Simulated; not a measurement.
# SiN+ (triplet): correlated methods under varied settings, part 2 of 2

Gaussian basis; the settings change from run to run. Earlier steps stand in the parts before.

### 8 HF/STO-3G

in.yaml

```yaml
crystal:
  periodic: [false, false, false]
  atoms:
    - {symbol: Si, position_ang: [0.000000, 0.000000, 0.000000]}
    - {symbol: N, position_ang: [0.000000, 0.000000, 1.557600]}
basis:
  gaussian: {orbitals: STO-3G}
total_charge: 1
magnetization: {spin_polarized: true, initial_magnetization: 2}
hamiltonian: {xc: hf}
output: {forces: true, orbitals: {seedname: orbitals}}
```

On the command line:

```
$ dft run in.yaml --threads 1 --pin off --events-out ev --progress --plain --max-ram 2393MiB
```

The program printed, shortened:

```text
Functional definition: HF
  name "HF"
  cite "Fock, Z. Phys. 61, 126 (1930) doi:10.1007/BF01340294"
  parent pbe
[...]
158 factors; integrals over basis functions are off by at most 3.4e-5 eV
[...]
mean field -9225.09425491 eV, -339.0159608743 hartree, gradient 8.8e-6 eV, S^2 2.152374; 5 other end points of the search recorded, 0 dependent functions left out
[...]
reference -9225.09425491 eV, -339.0159608743 hartree; 11, 9 occupied and 3, 5 virtual orbitals, 158 factors
Total energy: -9225.09425491 eV, -339.0159608743 hartree
Atom 0 at     0.000000     0.000000     0.000000 Å, force     0.000000     0.000000    -6.403465 eV/Å
Atom 1 at     0.000000     0.000000     1.557600 Å, force    -0.000000    -0.000000     6.403465 eV/Å
Dipole moment:     0.000000    -0.000000    -0.218477 e Å
```

Run time: 0.21 s. Hardware: 1 thread of Arm Neoverse V1, shared host.

From the report: ⟨S²⟩ of the determinant 2.152 (pure triplet: 2.00).

### 9 MRCISD+Q(relaxed)(6,7)/6-31G

in.yaml

```yaml
crystal:
  periodic: [false, false, false]
  atoms:
    - {symbol: Si, position_ang: [0.000000, 0.000000, 0.000000]}
    - {symbol: N, position_ang: [0.000000, 0.000000, 1.557600]}
basis:
  gaussian: {orbitals: 6-31G, point_charges: [{charge: 1.00, position_ang: [4.114, 0.823, -0.415]}]}
total_charge: 1
magnetization: {spin_polarized: false, initial_magnetization: 2}
correlation: {method: fic_mrcisd_q_relaxed, electrons: outside_noble_gas, active_space: {window: {electrons: 6, orbitals: 7}, states: [{multiplicity: 3, weights: [0.5, 1, 1, 0.5]}]}}
scf: {lower_state_search: off}
```

Launched as before.

The program printed:

```text
Functional definition: HF
  name "HF"
  cite "Fock, Z. Phys. 61, 126 (1930) doi:10.1007/BF01340294"
  parent pbe
  exchange = exact_x
  correlation = 0
these checks for a lower state are left out or cut short: stability, starts, cluster_reference, orbital_swaps, neighbouring_geometries, increment
455 factors; integrals over basis functions are off by at most 4.2e-8 eV
mean field evaluation 1: about -9317.7942 eV, gradient 4.5e1 eV
mean field evaluation 2: about -9317.8810 eV, gradient 4.4e1 eV
mean field evaluation 4: about -9325.1340 eV, gradient 4.3e0 eV
mean field evaluation 8: about -9326.2555 eV, gradient 1.7e0 eV
mean field evaluation 16: about -9326.3772 eV, gradient 2.0e-1 eV
mean field -9326.38407377 eV, -342.7382930609 hartree, gradient 2.7e-6 eV, S^2 2.000000; 0 other end points of the search recorded, 0 dependent functions left out
reference -9326.38407377 eV, -342.7382930609 hartree; 11, 9 occupied and 11, 13 virtual orbitals, 455 factors
state -9328.49561584 eV, -342.8158908005 hartree
state -9328.38342232 eV, -342.8117677647 hartree
state -9327.24117724 eV, -342.7697910324 hartree
state -9326.34089864 eV, -342.7367064042 hartree
contracted CI cycle   1: correlation 0.00000000 eV, 0.0000000000 hartree, residual 1.01e1 eV
contracted CI cycle   2: correlation -1.52574905 eV, -0.0560702436 hartree, residual 2.15e0 eV
contracted CI cycle   3: correlation -1.61095100 eV, -0.0592013574 hartree, residual 8.30e-1 eV
contracted CI cycle   4: correlation -1.62195885 eV, -0.0596058882 hartree, residual 4.25e-1 eV
contracted CI cycle   5: correlation -1.62517353 eV, -0.0597240256 hartree, residual 1.82e-1 eV
contracted CI cycle   6: correlation -1.62584313 eV, -0.0597486328 hartree, residual 1.03e-1 eV
contracted CI cycle   7: correlation -1.62606629 eV, -0.0597568338 hartree, residual 5.29e-2 eV
contracted CI cycle   8: correlation -1.62611924 eV, -0.0597587798 hartree, residual 3.15e-2 eV
contracted CI cycle   9: correlation -1.62614198 eV, -0.0597596157 hartree, residual 1.74e-2 eV
contracted CI cycle  10: correlation -1.62614988 eV, -0.0597599057 hartree, residual 9.39e-3 eV
contracted CI cycle  11: correlation -1.62615170 eV, -0.0597599727 hartree, residual 4.83e-3 eV
contracted CI cycle  12: correlation -1.62615214 eV, -0.0597599890 hartree, residual 2.13e-3 eV
contracted CI cycle  13: correlation -1.62615223 eV, -0.0597599924 hartree, residual 1.12e-3 eV
state -9328.49561584 eV, -342.8158908005 hartree; corrected -9330.17369042 eV, -342.8775589040 hartree
contracted CI cycle   1: correlation 0.00000000 eV, 0.0000000000 hartree, residual 1.00e1 eV
contracted CI cycle   2: correlation -1.51620377 eV, -0.0557194609 hartree, residual 2.14e0 eV
contracted CI cycle   3: correlation -1.60067685 eV, -0.0588237894 hartree, residual 8.15e-1 eV
contracted CI cycle   4: correlation -1.61145000 eV, -0.0592196951 hartree, residual 4.21e-1 eV
contracted CI cycle   5: correlation -1.61455049 eV, -0.0593336360 hartree, residual 1.83e-1 eV
contracted CI cycle   6: correlation -1.61522936 eV, -0.0593585843 hartree, residual 1.03e-1 eV
contracted CI cycle   7: correlation -1.61544093 eV, -0.0593663591 hartree, residual 5.10e-2 eV
contracted CI cycle   8: correlation -1.61548904 eV, -0.0593681271 hartree, residual 2.96e-2 eV
contracted CI cycle   9: correlation -1.61550881 eV, -0.0593688539 hartree, residual 1.64e-2 eV
contracted CI cycle  10: correlation -1.61551616 eV, -0.0593691238 hartree, residual 8.96e-3 eV
contracted CI cycle  11: correlation -1.61551794 eV, -0.0593691894 hartree, residual 4.71e-3 eV
contracted CI cycle  12: correlation -1.61551840 eV, -0.0593692061 hartree, residual 2.36e-3 eV
contracted CI cycle  13: correlation -1.61551853 eV, -0.0593692111 hartree, residual 1.47e-3 eV
contracted CI cycle  14: correlation -1.61551858 eV, -0.0593692130 hartree, residual 1.05e-3 eV
state -9328.38342232 eV, -342.8117677647 hartree; corrected -9330.04986626 eV, -342.8730084503 hartree
contracted CI cycle   1: correlation 0.00000000 eV, 0.0000000000 hartree, residual 9.98e0 eV
contracted CI cycle   2: correlation -1.55634870 eV, -0.0571947598 hartree, residual 2.31e0 eV
contracted CI cycle   3: correlation -1.65448222 eV, -0.0608011003 hartree, residual 9.51e-1 eV
contracted CI cycle   4: correlation -1.67086666 eV, -0.0614032173 hartree, residual 4.43e-1 eV
contracted CI cycle   5: correlation -1.67428831 eV, -0.0615289607 hartree, residual 1.92e-1 eV
contracted CI cycle   6: correlation -1.67510212 eV, -0.0615588675 hartree, residual 8.45e-2 eV
contracted CI cycle   7: correlation -1.67522224 eV, -0.0615632818 hartree, residual 4.74e-2 eV
contracted CI cycle   8: correlation -1.67527236 eV, -0.0615651238 hartree, residual 2.26e-2 eV
contracted CI cycle   9: correlation -1.67528503 eV, -0.0615655895 hartree, residual 1.37e-2 eV
contracted CI cycle  10: correlation -1.67529006 eV, -0.0615657742 hartree, residual 1.09e-2 eV
contracted CI cycle  11: correlation -1.67529491 eV, -0.0615659525 hartree, residual 1.11e-2 eV
contracted CI cycle  12: correlation -1.67530781 eV, -0.0615664266 hartree, residual 2.92e-2 eV
contracted CI cycle  13: correlation -1.67522648 eV, -0.0615634377 hartree, residual 8.32e-2 eV
contracted CI cycle  14: correlation -1.67527703 eV, -0.0615652952 hartree, residual 1.40e-2 eV
contracted CI cycle  15: correlation -1.67528133 eV, -0.0615654534 hartree, residual 8.05e-3 eV
contracted CI cycle  16: correlation -1.67528266 eV, -0.0615655023 hartree, residual 5.04e-3 eV
contracted CI cycle  17: correlation -1.67528314 eV, -0.0615655198 hartree, residual 2.72e-3 eV
contracted CI cycle  18: correlation -1.67528329 eV, -0.0615655252 hartree, residual 1.32e-3 eV
state -9327.24117724 eV, -342.7697910324 hartree; corrected -9328.97887053 eV, -342.8336500830 hartree
contracted CI cycle   1: correlation 0.00000000 eV, 0.0000000000 hartree, residual 1.04e1 eV
contracted CI cycle   2: correlation -1.75437159 eV, -0.0644719668 hartree, residual 2.28e0 eV
contracted CI cycle   3: correlation -1.86648852 eV, -0.0685921880 hartree, residual 9.52e-1 eV
contracted CI cycle   4: correlation -1.88405518 eV, -0.0692377507 hartree, residual 4.79e-1 eV
contracted CI cycle   5: correlation -1.88857186 eV, -0.0694037357 hartree, residual 2.19e-1 eV
contracted CI cycle   6: correlation -1.88966139 eV, -0.0694437752 hartree, residual 1.42e-1 eV
contracted CI cycle   7: correlation -1.89008167 eV, -0.0694592201 hartree, residual 7.51e-2 eV
contracted CI cycle   8: correlation -1.89022605 eV, -0.0694645260 hartree, residual 5.60e-2 eV
contracted CI cycle   9: correlation -1.89034764 eV, -0.0694689943 hartree, residual 5.89e-2 eV
contracted CI cycle  10: correlation -1.89097239 eV, -0.0694919536 hartree, residual 2.89e-1 eV
contracted CI cycle  11: correlation -1.88992061 eV, -0.0694533012 hartree, residual 1.03e-1 eV
contracted CI cycle  12: correlation -1.89011530 eV, -0.0694604560 hartree, residual 4.00e-2 eV
contracted CI cycle  13: correlation -1.89015159 eV, -0.0694617898 hartree, residual 2.41e-2 eV
contracted CI cycle  14: correlation -1.89016541 eV, -0.0694622977 hartree, residual 1.31e-2 eV
contracted CI cycle  15: correlation -1.89016969 eV, -0.0694624548 hartree, residual 7.44e-3 eV
contracted CI cycle  16: correlation -1.89017062 eV, -0.0694624890 hartree, residual 4.11e-3 eV
contracted CI cycle  17: correlation -1.89017099 eV, -0.0694625029 hartree, residual 1.85e-3 eV
contracted CI cycle  18: correlation -1.89017108 eV, -0.0694625058 hartree, residual 1.15e-3 eV
state -9326.34089864 eV, -342.7367064042 hartree; corrected -9328.31926813 eV, -342.8094101418 hartree
Total energy: -9329.42507202 eV, -342.8500476854 hartree
Checks for a lower state left out: stability, starts, cluster_reference, orbital_swaps, neighbouring_geometries, increment
```

It took 6.5 s on 1 thread of Arm Neoverse V1, shared host.

From the report: 1,225 determinants; active occupations (of the averaged states) 1.79, 1.42, 1.31, 1.26, 0.10, 0.10, 0.02.

### 10 CASSCF(6,5)/6-31G

in.yaml

```yaml
crystal:
  periodic: [false, false, false]
  atoms:
    - {symbol: Si, position_ang: [0.000000, 0.000000, 0.000000]}
    - {symbol: N, position_ang: [0.000000, 0.000000, 1.557600]}
basis:
  gaussian: {orbitals: 6-31G}
total_charge: 1
magnetization: {spin_polarized: false, initial_magnetization: 2}
correlation: {active_space: {window: {electrons: 6, orbitals: 5}, states: [{multiplicity: 3, weights: [1, 1, 1]}], root: 2}}
```

Launched as before.

The program printed, shortened:

```text
Functional definition: HF
  name "HF"
  cite "Fock, Z. Phys. 61, 126 (1930) doi:10.1007/BF01340294"
  parent pbe
[...]
455 factors; integrals over basis functions are off by at most 4.2e-8 eV
[...]
mean field -9329.65651742 eV, -342.8585531470 hartree, gradient 3.8e-6 eV, S^2 2.000000; 13 other end points of the search recorded, 0 dependent functions left out
reference -9329.65651742 eV, -342.8585531470 hartree; 11, 9 occupied and 11, 13 virtual orbitals, 455 factors
state -9330.50507438 eV, -342.8897370401 hartree
state -9330.08869537 eV, -342.8744353936 hartree
state -9329.70193791 eV, -342.8602223191 hartree
Total energy: -9329.70193791 eV, -342.8602223191 hartree
```

Run time: 0.97 s. Hardware: 1 thread of Arm Neoverse V1, shared host.

From the report: 100 determinants; active occupations (of the averaged states) 1.94, 1.35, 1.33, 1.30, 0.07.

### 11 The runs in one table

Where basis and cores are those of an earlier FCI/6-31G run (-9333.4770 eV), and the state is the same kind, the miss against it is given.

| level | correlated | functions | energy (eV) | from FCI (meV) | time |
| --- | --- | --- | --- | --- | --- |
| MP2 on UHF/6-31G | outside noble gas | 22 | -9332.4404 | 1036.6 | 0.42 s |
| BCCD(T) on ROHF/6-31G | all | 22 | -9333.5489 |  | 3.3 s |
| MP2 on ROHF/6-31G | all | 22 | -9332.5498 |  | 0.84 s |
| CCSD/def2-mTZVP (on PBE0 orbitals) | valence | 41 | -9337.8285 |  | 1.9 s |
| BCCD(T) on UHF/def2-SVPD | valence | 44 | -9333.8249 |  | 8 s |
| CCSDT(Q) on ROHF/6-31G | outside noble gas | 22 | -9333.4775 | -0.5 | 12 s |
| HF/STO-3G |  | 14 | -9225.0943 |  | 0.21 s |
| MRCISD+Q(relaxed)(6,7)/6-31G (mean of several states, beside a point charge) | outside noble gas | 22 | -9329.4251 |  | 6.5 s |
| CASSCF(6,5)/6-31G (excited root 2 of an average) |  | 22 | -9329.7019 |  | 0.97 s |

### 12 What came out

This closing draws on all 2 parts.

| quantity | value |
| --- | --- |
| runs | 9 |
| quickest | HF/STO-3G, 0.21 s |
| slowest | CCSDT(Q) on ROHF/6-31G, 12 s |

Total energies in different bases, with other cores or another treatment of relativity can't be set against each other. CCSDT(Q) on ROHF/6-31G took 60 times as long as HF/STO-3G; the jobs differ in more than the method. Among the correlated runs with a miss given, it spans -0 to +1037 meV.
